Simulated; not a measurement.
# BS (doublet): PBE, r2SCAN, PBE0, B3LYP, wB97M-V over a scan of the distance B1–S2, cc-pVDZ, part 2 of 3

Gaussian basis; cc-pVDZ, all electrons in the functionals. Earlier steps stand in the parts before.

## Step 14: PBE0, 1.413 Å

Input file in.yaml:

```yaml
crystal:
  periodic: [false, false, false]
  atoms:
    - {symbol: B, position_ang: [0.000000, 0.000000, 0.000000]}
    - {symbol: S, position_ang: [0.000000, 0.000000, 1.413000]}
basis:
  gaussian: {orbitals: cc-pVDZ}
magnetization: {spin_polarized: true, initial_magnetization: 1}
hamiltonian: {xc: {name: PBE0}}
output: {forces: true, orbitals: {seedname: orbitals}}
```

Command:

```console
$ dft run in.yaml --threads 1 --pin off --events-out ev --progress --plain --max-ram 3956MiB --backend cpu
```

Output (excerpt; [...] marks lines left out):

```text
Functional definition: PBE0
  name "PBE0"
  cite "Adamo & Barone, J. Chem. Phys. 110, 6158 (1999) doi:10.1063/1.478522"
  cite "Perdew, Burke & Ernzerhof, Phys. Rev. Lett. 77, 3865 (1996) doi:10.1103/PhysRevLett.77.3865"
  parent pbe
[...]
327 factors; integrals over basis functions are off by at most 5.6e-4 eV
[...]
mean field -11503.55437837 eV, -422.7478260160 hartree, gradient 5.5e-5 eV, S^2 0.761957; 0 other end points of the search recorded, 0 dependent functions left out
[...]
reference -11503.55439768 eV, -422.7478267255 hartree; 11, 10 occupied and 21, 22 virtual orbitals, 327 factors
Total energy: -11503.55439768 eV, -422.7478267255 hartree
Atom 0 at     0.000000     0.000000     0.000000 Å, force    -0.000000     0.000000   -15.781520 eV/Å
Atom 1 at     0.000000     0.000000     1.413000 Å, force    -0.000000    -0.000000    15.781520 eV/Å
Dipole moment:    -0.000000     0.000000    -0.056922 e Å
```

It took 0.7 s on 1 thread of AMD EPYC 7R13, shared host.

From the report: ⟨S²⟩ of the determinant 0.762 (pure doublet: 0.75).

## Step 15: PBE0, 1.608 Å

Input file in.yaml:

```yaml
crystal:
  periodic: [false, false, false]
  atoms:
    - {symbol: B, position_ang: [0.000000, 0.000000, 0.000000]}
    - {symbol: S, position_ang: [0.000000, 0.000000, 1.607700]}
basis:
  gaussian: {orbitals: cc-pVDZ}
magnetization: {spin_polarized: true, initial_magnetization: 1}
hamiltonian: {xc: {name: PBE0}}
output: {orbitals: {seedname: orbitals}}
```

The command is unchanged.

Output (excerpt; [...] marks lines left out):

```text
Functional definition: PBE0
  name "PBE0"
  cite "Adamo & Barone, J. Chem. Phys. 110, 6158 (1999) doi:10.1063/1.478522"
  cite "Perdew, Burke & Ernzerhof, Phys. Rev. Lett. 77, 3865 (1996) doi:10.1103/PhysRevLett.77.3865"
  parent pbe
[...]
325 factors; integrals over basis functions are off by at most 1.3e-3 eV
[...]
mean field -11504.93767979 eV, -422.7986614056 hartree, gradient 7.9e-5 eV, S^2 0.768122; 0 other end points of the search recorded, 0 dependent functions left out
reference -11504.93769921 eV, -422.7986621193 hartree; 11, 10 occupied and 21, 22 virtual orbitals, 325 factors
Total energy: -11504.93769921 eV, -422.7986621193 hartree
```

It took 0.61 s on 1 thread of AMD EPYC 7R13, shared host.

From the report: ⟨S²⟩ of the determinant 0.768 (pure doublet: 0.75).

## Step 16: PBE0, 1.780 Å

Changes to in.yaml since step 15:

```diff
@@ -4,3 +4,3 @@
     - {symbol: B, position_ang: [0.000000, 0.000000, 0.000000]}
-    - {symbol: S, position_ang: [0.000000, 0.000000, 1.607700]}
+    - {symbol: S, position_ang: [0.000000, 0.000000, 1.780000]}
 basis:
```

Same command.

Output (excerpt; [...] marks lines left out):

```text
Functional definition: PBE0
  name "PBE0"
  cite "Adamo & Barone, J. Chem. Phys. 110, 6158 (1999) doi:10.1063/1.478522"
  cite "Perdew, Burke & Ernzerhof, Phys. Rev. Lett. 77, 3865 (1996) doi:10.1103/PhysRevLett.77.3865"
  parent pbe
[...]
327 factors; integrals over basis functions are off by at most 9.4e-4 eV
[...]
mean field -11504.52687452 eV, -422.7835645902 hartree, gradient 5.9e-5 eV, S^2 0.773691; 0 other end points of the search recorded, 0 dependent functions left out
reference -11504.52689399 eV, -422.7835653056 hartree; 11, 10 occupied and 21, 22 virtual orbitals, 327 factors
Total energy: -11504.52689399 eV, -422.7835653056 hartree
```

Run time: 0.64 s. Hardware: 1 thread of AMD EPYC 7R13, shared host.

From the report: ⟨S²⟩ of the determinant 0.774 (pure doublet: 0.75).

From 1.608 Å: +9.5 kcal/mol.

## Step 17: PBE0, 2.196 Å

Changes to in.yaml since step 16:

```diff
@@ -4,3 +4,3 @@
     - {symbol: B, position_ang: [0.000000, 0.000000, 0.000000]}
-    - {symbol: S, position_ang: [0.000000, 0.000000, 1.780000]}
+    - {symbol: S, position_ang: [0.000000, 0.000000, 2.196000]}
 basis:
```

Same command.

Output (excerpt; [...] marks lines left out):

```text
Functional definition: PBE0
  name "PBE0"
  cite "Adamo & Barone, J. Chem. Phys. 110, 6158 (1999) doi:10.1063/1.478522"
  cite "Perdew, Burke & Ernzerhof, Phys. Rev. Lett. 77, 3865 (1996) doi:10.1103/PhysRevLett.77.3865"
  parent pbe
[...]
327 factors; integrals over basis functions are off by at most 9.8e-4 eV
[...]
mean field -11502.27245299 eV, -422.7007161271 hartree, gradient 5.6e-6 eV, S^2 0.780161; 8 other end points of the search recorded, 0 dependent functions left out
reference -11502.27247202 eV, -422.7007168266 hartree; 11, 10 occupied and 21, 22 virtual orbitals, 327 factors
Total energy: -11502.27247202 eV, -422.7007168266 hartree
```

It took 2.4 s on 1 thread of AMD EPYC 7R13, shared host.

From the report: ⟨S²⟩ of the determinant 0.780 (pure doublet: 0.75).

From 1.608 Å: +61.5 kcal/mol.

## Step 18: PBE0, 2.909 Å

Changes to in.yaml since step 17:

```diff
@@ -4,3 +4,3 @@
     - {symbol: B, position_ang: [0.000000, 0.000000, 0.000000]}
-    - {symbol: S, position_ang: [0.000000, 0.000000, 2.196000]}
+    - {symbol: S, position_ang: [0.000000, 0.000000, 2.909000]}
 basis:
```

Launched as before.

Output (excerpt; [...] marks lines left out):

```text
Functional definition: PBE0
  name "PBE0"
  cite "Adamo & Barone, J. Chem. Phys. 110, 6158 (1999) doi:10.1063/1.478522"
  cite "Perdew, Burke & Ernzerhof, Phys. Rev. Lett. 77, 3865 (1996) doi:10.1103/PhysRevLett.77.3865"
  parent pbe
[...]
325 factors; integrals over basis functions are off by at most 8.6e-4 eV
[...]
mean field -11500.30129733 eV, -422.6282774927 hartree, gradient 9.3e-6 eV, S^2 0.920722; 4 other end points of the search recorded, 0 dependent functions left out
reference -11500.30131679 eV, -422.6282782078 hartree; 11, 10 occupied and 21, 22 virtual orbitals, 325 factors
Total energy: -11500.30131679 eV, -422.6282782078 hartree
```

Wall time 1.2 s (1 thread of AMD EPYC 7R13, shared host).

From the report: ⟨S²⟩ of the determinant 0.921 (pure doublet: 0.75).

From 1.608 Å: +106.9 kcal/mol.

## Step 19: PBE0, 4.270 Å

Input file in.yaml:

```yaml
crystal:
  periodic: [false, false, false]
  atoms:
    - {symbol: B, position_ang: [0.000000, 0.000000, 0.000000]}
    - {symbol: S, position_ang: [0.000000, 0.000000, 4.270000]}
basis:
  gaussian: {orbitals: cc-pVDZ}
magnetization: {spin_polarized: true, initial_magnetization: 1}
hamiltonian: {xc: {name: PBE0}}
output: {forces: true, orbitals: {seedname: orbitals}}
```

Launched as before.

Output (excerpt; [...] marks lines left out):

```text
Functional definition: PBE0
  name "PBE0"
  cite "Adamo & Barone, J. Chem. Phys. 110, 6158 (1999) doi:10.1063/1.478522"
  cite "Perdew, Burke & Ernzerhof, Phys. Rev. Lett. 77, 3865 (1996) doi:10.1103/PhysRevLett.77.3865"
  parent pbe
[...]
325 factors; integrals over basis functions are off by at most 4.7e-4 eV
[...]
mean field -11499.20545955 eV, -422.5880061972 hartree, gradient 3.0e-6 eV, S^2 1.651098; 10 other end points of the search recorded, 0 dependent functions left out
[...]
reference -11499.20548277 eV, -422.5880070503 hartree; 11, 10 occupied and 21, 22 virtual orbitals, 325 factors
Total energy: -11499.20548277 eV, -422.5880070503 hartree
Atom 0 at     0.000000     0.000000     0.000000 Å, force    -0.000000     0.000000     0.209999 eV/Å
Atom 1 at     0.000000     0.000000     4.270000 Å, force     0.000000     0.000000    -0.209999 eV/Å
Dipole moment:     0.000000     0.000000    -0.330984 e Å
```

Run time: 3.7 s. Hardware: 1 thread of AMD EPYC 7R13, shared host.

From the report: ⟨S²⟩ of the determinant 1.651 (pure doublet: 0.75). The determinant is far from a pure spin state, so its energy mixes those of several spin states (harmless only where they are near-degenerate, as at dissociation).

From 1.608 Å: +132.2 kcal/mol.

## Step 20: B3LYP, 1.413 Å

Input file in.yaml:

```yaml
crystal:
  periodic: [false, false, false]
  atoms:
    - {symbol: B, position_ang: [0.000000, 0.000000, 0.000000]}
    - {symbol: S, position_ang: [0.000000, 0.000000, 1.413000]}
basis:
  gaussian: {orbitals: cc-pVDZ}
magnetization: {spin_polarized: true, initial_magnetization: 1}
hamiltonian: {xc: {name: B3LYP}}
```

The command is unchanged.

Output (excerpt; [...] marks lines left out):

```text
Functional definition: B3LYP
  name "B3LYP"
  cite "Stephens, Devlin, Chabalowski & Frisch, J. Phys. Chem. 98, 11623 (1994) doi:10.1021/j100096a001"
  cite "Becke, Phys. Rev. A 38, 3098 (1988) doi:10.1103/PhysRevA.38.3098"
  cite "Lee, Yang & Parr, Phys. Rev. B 37, 785 (1988) doi:10.1103/PhysRevB.37.785"
  cite "Vosko, Wilk & Nusair, Can. J. Phys. 58, 1200 (1980) doi:10.1139/p80-159"
[...]
327 factors; integrals over basis functions are off by at most 5.6e-4 eV
[...]
mean field -11508.80591049 eV, -422.9408162616 hartree, gradient 3.6e-6 eV, S^2 0.757232; 0 other end points of the search recorded, 0 dependent functions left out
reference -11508.80608672 eV, -422.9408227381 hartree; 11, 10 occupied and 21, 22 virtual orbitals, 327 factors
Total energy: -11508.80608672 eV, -422.9408227381 hartree
```

It took 0.58 s on 1 thread of AMD EPYC 7R13, shared host.

From the report: ⟨S²⟩ of the determinant 0.757 (pure doublet: 0.75).

## Step 21: B3LYP, 1.608 Å

Changes to in.yaml since step 20:

```diff
@@ -4,3 +4,3 @@
     - {symbol: B, position_ang: [0.000000, 0.000000, 0.000000]}
-    - {symbol: S, position_ang: [0.000000, 0.000000, 1.413000]}
+    - {symbol: S, position_ang: [0.000000, 0.000000, 1.607700]}
 basis:
```

Same command.

Output (excerpt; [...] marks lines left out):

```text
Functional definition: B3LYP
  name "B3LYP"
  cite "Stephens, Devlin, Chabalowski & Frisch, J. Phys. Chem. 98, 11623 (1994) doi:10.1021/j100096a001"
  cite "Becke, Phys. Rev. A 38, 3098 (1988) doi:10.1103/PhysRevA.38.3098"
  cite "Lee, Yang & Parr, Phys. Rev. B 37, 785 (1988) doi:10.1103/PhysRevB.37.785"
  cite "Vosko, Wilk & Nusair, Can. J. Phys. 58, 1200 (1980) doi:10.1139/p80-159"
[...]
325 factors; integrals over basis functions are off by at most 1.3e-3 eV
[...]
mean field -11510.20909627 eV, -422.9923823878 hartree, gradient 8.4e-6 eV, S^2 0.760597; 0 other end points of the search recorded, 0 dependent functions left out
reference -11510.20927428 eV, -422.9923889297 hartree; 11, 10 occupied and 21, 22 virtual orbitals, 325 factors
Total energy: -11510.20927428 eV, -422.9923889297 hartree
```

It took 0.55 s on 1 thread of AMD EPYC 7R13, shared host.

From the report: ⟨S²⟩ of the determinant 0.761 (pure doublet: 0.75).

## Step 22: B3LYP, 1.780 Å

Changes to in.yaml since step 21:

```diff
@@ -4,3 +4,3 @@
     - {symbol: B, position_ang: [0.000000, 0.000000, 0.000000]}
-    - {symbol: S, position_ang: [0.000000, 0.000000, 1.607700]}
+    - {symbol: S, position_ang: [0.000000, 0.000000, 1.780000]}
 basis:
```

The command is unchanged.

Output (excerpt; [...] marks lines left out):

```text
Functional definition: B3LYP
  name "B3LYP"
  cite "Stephens, Devlin, Chabalowski & Frisch, J. Phys. Chem. 98, 11623 (1994) doi:10.1021/j100096a001"
  cite "Becke, Phys. Rev. A 38, 3098 (1988) doi:10.1103/PhysRevA.38.3098"
  cite "Lee, Yang & Parr, Phys. Rev. B 37, 785 (1988) doi:10.1103/PhysRevB.37.785"
  cite "Vosko, Wilk & Nusair, Can. J. Phys. 58, 1200 (1980) doi:10.1139/p80-159"
[...]
327 factors; integrals over basis functions are off by at most 9.4e-4 eV
[...]
mean field -11509.84134124 eV, -422.9788676397 hartree, gradient 5.9e-5 eV, S^2 0.763408; 0 other end points of the search recorded, 0 dependent functions left out
reference -11509.84152053 eV, -422.9788742286 hartree; 11, 10 occupied and 21, 22 virtual orbitals, 327 factors
Total energy: -11509.84152053 eV, -422.9788742286 hartree
```

Run time: 0.61 s. Hardware: 1 thread of AMD EPYC 7R13, shared host.

From the report: ⟨S²⟩ of the determinant 0.763 (pure doublet: 0.75).

From 1.608 Å: +8.5 kcal/mol.

## Step 23: B3LYP, 2.196 Å

Changes to in.yaml since step 22:

```diff
@@ -4,3 +4,3 @@
     - {symbol: B, position_ang: [0.000000, 0.000000, 0.000000]}
-    - {symbol: S, position_ang: [0.000000, 0.000000, 1.780000]}
+    - {symbol: S, position_ang: [0.000000, 0.000000, 2.196000]}
 basis:
```

Same command.

Output (excerpt; [...] marks lines left out):

```text
Functional definition: B3LYP
  name "B3LYP"
  cite "Stephens, Devlin, Chabalowski & Frisch, J. Phys. Chem. 98, 11623 (1994) doi:10.1021/j100096a001"
  cite "Becke, Phys. Rev. A 38, 3098 (1988) doi:10.1103/PhysRevA.38.3098"
  cite "Lee, Yang & Parr, Phys. Rev. B 37, 785 (1988) doi:10.1103/PhysRevB.37.785"
  cite "Vosko, Wilk & Nusair, Can. J. Phys. 58, 1200 (1980) doi:10.1139/p80-159"
[...]
327 factors; integrals over basis functions are off by at most 9.8e-4 eV
[...]
mean field -11507.71953812 eV, -422.9008928133 hartree, gradient 8.8e-6 eV, S^2 0.758569; 12 other end points of the search recorded, 0 dependent functions left out
reference -11507.71972116 eV, -422.9008995401 hartree; 11, 10 occupied and 21, 22 virtual orbitals, 327 factors
Total energy: -11507.71972116 eV, -422.9008995401 hartree
```

Run time: 3.8 s. Hardware: 1 thread of AMD EPYC 7R13, shared host.

From the report: ⟨S²⟩ of the determinant 0.759 (pure doublet: 0.75).

From 1.608 Å: +57.4 kcal/mol.

## Step 24: B3LYP, 2.909 Å

Changes to in.yaml since step 23:

```diff
@@ -4,3 +4,3 @@
     - {symbol: B, position_ang: [0.000000, 0.000000, 0.000000]}
-    - {symbol: S, position_ang: [0.000000, 0.000000, 2.196000]}
+    - {symbol: S, position_ang: [0.000000, 0.000000, 2.909000]}
 basis:
```

Same command.

Output (excerpt; [...] marks lines left out):

```text
Functional definition: B3LYP
  name "B3LYP"
  cite "Stephens, Devlin, Chabalowski & Frisch, J. Phys. Chem. 98, 11623 (1994) doi:10.1021/j100096a001"
  cite "Becke, Phys. Rev. A 38, 3098 (1988) doi:10.1103/PhysRevA.38.3098"
  cite "Lee, Yang & Parr, Phys. Rev. B 37, 785 (1988) doi:10.1103/PhysRevB.37.785"
  cite "Vosko, Wilk & Nusair, Can. J. Phys. 58, 1200 (1980) doi:10.1139/p80-159"
[...]
325 factors; integrals over basis functions are off by at most 8.6e-4 eV
[...]
mean field -11505.85448182 eV, -422.8323532588 hartree, gradient 1.2e-5 eV, S^2 0.872275; 6 other end points of the search recorded, 0 dependent functions left out
reference -11505.85466964 eV, -422.8323601610 hartree; 11, 10 occupied and 21, 22 virtual orbitals, 325 factors
Total energy: -11505.85466964 eV, -422.8323601610 hartree
```

Wall time 1.5 s (1 thread of AMD EPYC 7R13, shared host).

From the report: ⟨S²⟩ of the determinant 0.872 (pure doublet: 0.75).

From 1.608 Å: +100.4 kcal/mol.

## Step 25: B3LYP, 4.270 Å

Changes to in.yaml since step 24:

```diff
@@ -4,3 +4,3 @@
     - {symbol: B, position_ang: [0.000000, 0.000000, 0.000000]}
-    - {symbol: S, position_ang: [0.000000, 0.000000, 2.909000]}
+    - {symbol: S, position_ang: [0.000000, 0.000000, 4.270000]}
 basis:
```

Same command.

Output (excerpt; [...] marks lines left out):

```text
Functional definition: B3LYP
  name "B3LYP"
  cite "Stephens, Devlin, Chabalowski & Frisch, J. Phys. Chem. 98, 11623 (1994) doi:10.1021/j100096a001"
  cite "Becke, Phys. Rev. A 38, 3098 (1988) doi:10.1103/PhysRevA.38.3098"
  cite "Lee, Yang & Parr, Phys. Rev. B 37, 785 (1988) doi:10.1103/PhysRevB.37.785"
  cite "Vosko, Wilk & Nusair, Can. J. Phys. 58, 1200 (1980) doi:10.1139/p80-159"
[...]
325 factors; integrals over basis functions are off by at most 4.7e-4 eV
[...]
mean field -11504.74035157 eV, -422.7914097272 hartree, gradient 8.9e-6 eV, S^2 1.614967; 9 other end points of the search recorded, 0 dependent functions left out
reference -11504.74056160 eV, -422.7914174455 hartree; 11, 10 occupied and 21, 22 virtual orbitals, 325 factors
Total energy: -11504.74056160 eV, -422.7914174455 hartree
```

It took 2.5 s on 1 thread of AMD EPYC 7R13, shared host.

From the report: ⟨S²⟩ of the determinant 1.615 (pure doublet: 0.75). The determinant is far from a pure spin state, so its energy mixes those of several spin states (harmless only where they are near-degenerate, as at dissociation).

From 1.608 Å: +126.1 kcal/mol.

[end of part 2 of 3]
